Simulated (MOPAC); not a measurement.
A run for MOPAC: PM7 on BeH, 2S+1 = 2, a point of a bond scan (R = 3.638 Å).

```
PM7 1SCF PRECISE CHARGE=0 UHF MS=0.5 THREADS=1
BeH

Be    -0.00000000 1    -0.00000000 1    -0.26948438 1
H      0.00000000 1     0.00000000 1     3.36855475 1
```

Output:

```
*******************************************************************************
 **                                                                           **
 **                              MOPAC v23.2.5                                **
 **                                                                           **
 *******************************************************************************
 ** MOPAC's Digital Object Identifier: https://doi.org/10.5281/zenodo.6511958 **
 **                                                                           **
 ** Please cite the open-source release paper for use of this MOPAC version:  **
 ** J. E. Moussa and J. J. P. Stewart (2026)                                  **
 ** MOPAC: An open-source semiempirical molecular orbital program             **
 ** J. Open Source Softw., 11(119), 8025, https://doi.org/10.21105/joss.08025 **
 *******************************************************************************

                              PM7 CALCULATION RESULTS

 *******************************************************************************
 *  PM7        - The PM7 Hamiltonian to be used
 *  UHF        - UNRESTRICTED HARTREE-FOCK CALCULATION
 *
 *
 *
 *                 CHARGE ON SYSTEM = 0
 *
 *
 *
 *  MS=        - IN MECI, MAGNETIC COMPONENT OF SPIN =  0.5
 *  PRECISE    - TIGHTER CRITERIA TO BE USED
 *  1SCF       - DO 1 SCF AND THEN STOP
 *  THREADS=1  - MULTI-THREADING NOT USED
 *  T=         - A TIME OF 172800.0 SECONDS REQUESTED
 *  DUMP=N     - RESTART FILE WRITTEN EVERY 7200.0 SECONDS REQUESTED
 *******************************************************************************
PM7 1SCF PRECISE CHARGE=0 UHF MS=0.5 THREADS=1
 BeH

   ATOM   CHEMICAL          X               Y               Z
  NUMBER   SYMBOL      (ANGSTROMS)     (ANGSTROMS)     (ANGSTROMS)

     1      Be         -0.00000000  *  -0.00000000  *  -0.26948438  *
     2       H          0.00000000  *   0.00000000  *   3.36855475  *



          CARTESIAN COORDINATES

    NO.       ATOM           X           Y           Z

     1        Be         -0.0000     -0.0000     -0.2695
     2         H          0.0000      0.0000      3.3686

 General Reference for PM7:
 "Optimization of Parameters for Semiempirical Methods VI: More Modifications to the
 NDDO Approximations and Re-optimization of Parameters", J. J. P. Stewart, J. Mol. Mod., 1:32, 19 (2013)
 https://link.springer.com/article/10.1007/s00894-012-1667-x

           Empirical Formula: H Be  =     2 atoms



      MOLECULAR POINT GROUP   :   C*v


          UHF CALCULATION, NO. OF ALPHA ELECTRONS =    2
                           NO. OF BETA  ELECTRONS =    1

 -------------------------------------------------------------------------------
 PM7 1SCF PRECISE CHARGE=0 UHF MS=0.5 THREADS=1
 BeH



     1SCF WAS SPECIFIED, SO BFGS WAS NOT USED
     SCF FIELD WAS ACHIEVED


                              PM7 CALCULATION
                                                       MOPAC v23.2.5 Linux




          FINAL HEAT OF FORMATION =        128.93019 KCAL/MOL =     539.44392 KJ/MOL


          COSMO AREA              =         78.46 SQUARE ANGSTROMS
          COSMO VOLUME            =         55.59 CUBIC ANGSTROMS

          IONIZATION POTENTIAL    =          7.829195 EV
          ALPHA SOMO LUMO (EV)    =         -7.829  3.942
          BETA  SOMO LUMO (EV)    =         -7.843  3.079
          NO. OF ALPHA ELECTRONS  =          2
          NO. OF BETA  ELECTRONS  =          1
          MOLECULAR WEIGHT        =         10.0201         POINT GROUP:  C*v

          MOLECULAR DIMENSIONS (Angstroms)

            Atom       Atom       Distance
            H     2   Be     1     3.63804
            H     2   Be     1     0.00000
           Be     1    H     2     0.00000


          SCF CALCULATIONS        =          1





   ATOM   CHEMICAL          X               Y               Z
  NUMBER   SYMBOL      (ANGSTROMS)     (ANGSTROMS)     (ANGSTROMS)

     1      Be         -0.00000000  *  -0.00000000  *  -0.26948438  *
     2       H          0.00000000  *   0.00000000  *   3.36855475  *

                             CARTESIAN COORDINATES

   1   Be       -0.000000000    -0.000000000    -0.269484380
   2    H        0.000000000     0.000000000     3.368554750


           Empirical Formula: H Be  =     2 atoms



      MOLECULAR POINT GROUP   :   C*v


          ALPHA EIGENVALUES
 -11.07492  -7.82919   3.94176   3.94176   3.94192


           BETA EIGENVALUES
  -7.84294   3.07941   3.94249   3.94249   3.94802


              NET ATOMIC CHARGES AND DIPOLE CONTRIBUTIONS

  ATOM NO.   TYPE          CHARGE      No. of ELECS.   s-Pop       p-Pop
    1         Be           0.000759        1.9992     1.99920     0.00004
    2          H          -0.000759        1.0008     1.00076
 DIPOLE           X         Y         Z       TOTAL
 POINT-CHG.     0.000     0.000    -0.013     0.013
 HYBRID         0.000     0.000    -0.000     0.000
 SUM            0.000     0.000    -0.014     0.014


          ATOMIC ORBITAL ELECTRON POPULATIONS

     Atom    s        px        py        pz
    1 Be   1.99920   0.00000   0.00000   0.00004
    2  H   1.00076


                    (SZ)    =    0.500000
                    (S**2)  =    0.750018


          ATOMIC ORBITAL SPIN POPULATIONS

    Atom   Total    s     px     py     pz
         Atomic
    1 Be  0.0008  0.001  0.000  0.000  0.000
    2  H  0.9992  0.999

 **********************
 *                    *
 * JOB ENDED NORMALLY *
 *                    *
 **********************




 == MOPAC DONE ==
```

The run finished.

Cost: very roughly 0.020 core-seconds.
